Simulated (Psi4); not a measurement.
# S2O (Disulfur monoxide): B3LYP/6-31G(d) (spherical functions)

What is the vertical ionisation energy of S2O (Disulfur monoxide) at B3LYP/6-31G* (spherical functions)? 

The results are computed with Psi4 1.11.

**The experiment to reproduce.**

NIST CCCBDB quotes, for the gas: dipole moment 1.47 D.

The runs below are set against these values where they give the same quantity.

**1. Starting point**

S2O has 3 atoms, charge 0, and is taken as a singlet. As SMILES, `O=S=S`. The coordinates come from a PBE0-D4/def2-TZVP relaxation.

Bond lengths: O1–S2 1.453 Å, S2–S3 1.880 Å. Angles: O1–S2–S3 117.8°.

**2. A single-point energy at B3LYP/6-31G(d) (spherical functions)**

os2.py

```python
import psi4

psi4.set_memory(2200000000)
psi4.set_num_threads(1)
psi4.set_output_file('psi4.out', False)

mol = psi4.geometry("""
0 1
O
S 1 1.453022
S 2 1.87997 1 117.77776
units angstrom
symmetry c1
""")

options = {'puream': True, 'e_convergence': 1e-09, 'd_convergence': 1e-08, 'scf_type': 'pk', 'dft_radial_points': 99, 'dft_spherical_points': 590}
psi4.set_options(options)

result, w = psi4.energy('b3lyp/6-31G*', return_wfn=True)
psi4.oeprop(w, 'MAYER_INDICES', 'WIBERG_LOWDIN_INDICES', 'MULLIKEN_CHARGES', title='B3LYP')
print(f'b3lyp/6-31G* energy: {result:.10f} Eh')
for k, v in sorted(psi4.core.scalar_variables().items()):
    print(f'{k:45s} {v:18.10f}')
```

Command:

```sh
$ python os2.py
```

psi4.out:

```text
[...]
  Running in c1 symmetry.
[...]
  Nuclear repulsion =  142.341725159711871
[...]
  Multiplicity = 1
[...]
  Nalpha       = 20
  Nbeta        = 20
[...]
    Number of basis functions: 50
[...]
   @RKS iter   1:  -871.38577045218369    1.92023e-01   1.24009e-02 ADIIS/DIIS
[...]
   @RKS iter  12:  -871.54592582709904   -6.59384e-12   3.42372e-09 DIIS
[...]
    Orbital Energies [Eh]
    ---------------------
    Doubly Occupied:
       1A    -89.028953     2A    -88.886041     3A    -19.195883
       4A     -8.091680     5A     -7.968327     6A     -6.054486
       7A     -6.053399     8A     -6.048712     9A     -5.931257
      10A     -5.928851    11A     -5.922095    12A     -1.101814
      13A     -0.835479    14A     -0.609379    15A     -0.467275
      16A     -0.463376    17A     -0.461136    18A     -0.315800
      19A     -0.311793    20A     -0.284825
[...]
  @RKS Final Energy:  -871.54592582709904
   => Energetics <=
    Nuclear Repulsion Energy =            142.3417251597118707
    One-Electron Energy =               -1485.4139665326117665
    Two-Electron Energy =                 519.8950248220435242
    DFT Exchange-Correlation Energy =     -48.3687092762425834
    Empirical Dispersion Energy =           0.0000000000000000
    VV10 Nonlocal Energy =                  0.0000000000000000
    Total Energy =                       -871.5459258270990404
[...]
 Multipole Moments:
 ------------------------------------------------------------------------------------
     Multipole            Electronic (a.u.)      Nuclear  (a.u.)        Total (a.u.)
 ------------------------------------------------------------------------------------
 L = 1.  Multiply by 2.5417464519 to convert [e a0] to [Debye]
 Dipole X            :         -0.3162094            0.0055860           -0.3106234
 Dipole Y            :         -0.4741172           -0.0127019           -0.4868191
 Dipole Z            :          0.0000000            0.0000000            0.0000000
 Magnitude           :                                                    0.5774770
[...]
  Mulliken Charges: (a.u.)
   Center  Symbol    Alpha    Beta     Spin     Total
       1     O     4.20977  4.20977  0.00000 -0.41955
       2     S     7.71492  7.71492  0.00000  0.57016
       3     S     8.07530  8.07530  0.00000 -0.15061
   Total alpha = 20.00000, Total beta = 20.00000, Total charge = -0.00000
  Mayer Bond Indices:
[...]
```

The script printed:

```text
b3lyp/6-31G* energy: -871.5459258271 Eh
CURRENT ENERGY                                   -871.5459258271
CURRENT REFERENCE ENERGY                         -871.5459258271
DD SOLVATION ENERGY                                 0.0000000000
DFT FUNCTIONAL TOTAL ENERGY                      -871.5459258271
DFT TOTAL ENERGY                                 -871.5459258271
DFT VV10 ENERGY                                     0.0000000000
DFT XC ENERGY                                     -48.3687092762
GRID ELECTRONS ALPHA                               19.9999999621
GRID ELECTRONS BETA                                19.9999999621
GRID ELECTRONS TOTAL                               39.9999999243
NUCLEAR REPULSION ENERGY                          142.3417251597
ONE-ELECTRON ENERGY                             -1485.4139665326
PCM POLARIZATION ENERGY                             0.0000000000
PE ENERGY                                           0.0000000000
SCF ITERATION ENERGY                             -871.5459258271
SCF ITERATIONS                                     12.0000000000
SCF TOTAL ENERGY                                 -871.5459258271
TWO-ELECTRON ENERGY                               519.8950248220
XC GRID RADIAL POINTS                              99.0000000000
XC GRID SPHERICAL POINTS                          590.0000000000
XC GRID TOTAL POINTS                           162299.0000000000
```

Wall time 11 s (1 thread of Intel Xeon at 2.50GHz (Skylake/Cascade Lake), shared host); peak memory 0.42 GiB.

**3. The doublet cation: energy and forces at UB3LYP/6-31G(d) (spherical functions)**

input.inp

```
memory 2200 mb

molecule m {
  1 2
  O      0.85345701     2.27526805     0.93195623
  S      0.99989189    -0.38835762     0.28145581
  S     -1.85333000    -1.88691043    -1.21341204
  units au
  symmetry c1
  no_reorient
  no_com
}

set {
  basis 6-31G*
  reference uks
  puream true
  e_convergence 1e-09
  d_convergence 1e-08
  scf_type pk
  dft_radial_points 99
  dft_spherical_points 590
  maxiter 100
}

energy_value, wavefunction = gradient("b3lyp", return_wfn=True)
oeprop(wavefunction, "LOWDIN_CHARGES", "MULLIKEN_CHARGES", "MAYER_INDICES")
```

Command:

```sh
$ psi4 input.inp input.out -n 1
```

input.out (excerpt; [...] marks lines left out):

```text
[...]
  Running in c1 symmetry.
[...]
  Nuclear repulsion =  142.341724245657076
[...]
  Multiplicity = 2
[...]
  Nalpha       = 20
  Nbeta        = 19
[...]
    Number of basis functions: 50
[...]
   @UKS iter   1:  -870.99580882037935    5.81984e-01   1.21553e-02 DIIS/ADIIS
[...]
   @UKS iter  18:  -871.16076642102007   -1.26192e-11   8.89146e-09 DIIS
[...]
   @S^2 Observed:                7.640727956E-01
[...]
  @UKS Final Energy:  -871.16076642102007
   => Energetics <=
    Nuclear Repulsion Energy =            142.3417242456570762
    One-Electron Energy =               -1473.7426750256440755
    Two-Electron Energy =                 508.3346168742008331
    DFT Exchange-Correlation Energy =     -48.0944325152339758
    Empirical Dispersion Energy =           0.0000000000000000
    VV10 Nonlocal Energy =                  0.0000000000000000
    Total Energy =                       -871.1607664210200710
[...]
 Multipole Moments:
 ------------------------------------------------------------------------------------
     Multipole            Electronic (a.u.)      Nuclear  (a.u.)        Total (a.u.)
 ------------------------------------------------------------------------------------
 L = 1.  Multiply by 2.5417464519 to convert [e a0] to [Debye]
 Dipole X            :          6.4856249           -6.8273537           -0.3417288
 Dipole Y            :         16.8957880          -18.2021444           -1.3063564
 Dipole Z            :          6.9775833           -7.4556498           -0.4780665
 Magnitude           :                                                    1.4324431
[...]
  -Total Gradient:
     Atom            X                  Y                   Z
    ------   -----------------  -----------------  -----------------
       1       -0.001320443263    -0.016187551257    -0.004803265281
       2       -0.041482216619    -0.008367847133    -0.018172593417
       3        0.042794081167     0.024535691774     0.022967330431
[...]
  Mulliken Charges: (a.u.)
   Center  Symbol    Alpha    Beta     Spin     Total
       1     O     4.13036  4.13318 -0.00281 -0.26354
       2     S     7.61850  7.56005  0.05845  0.82145
       3     S     8.25114  7.30677  0.94436  0.44209
   Total alpha = 20.00000, Total beta = 19.00000, Total charge =  1.00000
  Lowdin Charges: (a.u.)
   Center  Symbol    Alpha    Beta     Spin     Total
[...]
```

Wall time 27 s (1 thread of Intel Xeon at 2.50GHz (Skylake/Cascade Lake), shared host); peak memory 0.42 GiB.

**4. What came out**

Level: B3LYP/6-31G* (spherical functions).

```
                                          quantity          value
                         singlet S2O: total energy  -871.54593 Eh
                        singlet S2O: dipole moment         1.47 D
                          singlet S2O: HOMO energy       -7.75 eV
                          singlet S2O: LUMO energy       -4.05 eV
                        singlet S2O: HOMO–LUMO gap        3.70 eV
                      doublet cation: total energy  -871.16077 Eh
doublet cation: HOMO energy (highest over α and β)      -15.71 eV
 doublet cation: LUMO energy (lowest over α and β)      -13.19 eV
                              doublet cation: ⟨S²⟩          0.764
          doublet cation: largest force on an atom     2.798 eV/Å
vertical ionisation energy (to the doublet cation)      10.481 eV
```

Removing an electron at fixed nuclei costs 10.48 eV (1011 kJ/mol). −ε(HOMO) before ionisation, 7.75 eV, is 2.73 eV below this ionisation energy. At B3LYP/6-31G*: The measured dipole moment is 1.47 D (NIST CCCBDB); the computed value is within 0.01 D. Mulliken charges (doublet cation) run from -0.26 on O1 to +0.82 on S2; they depend strongly on the basis.
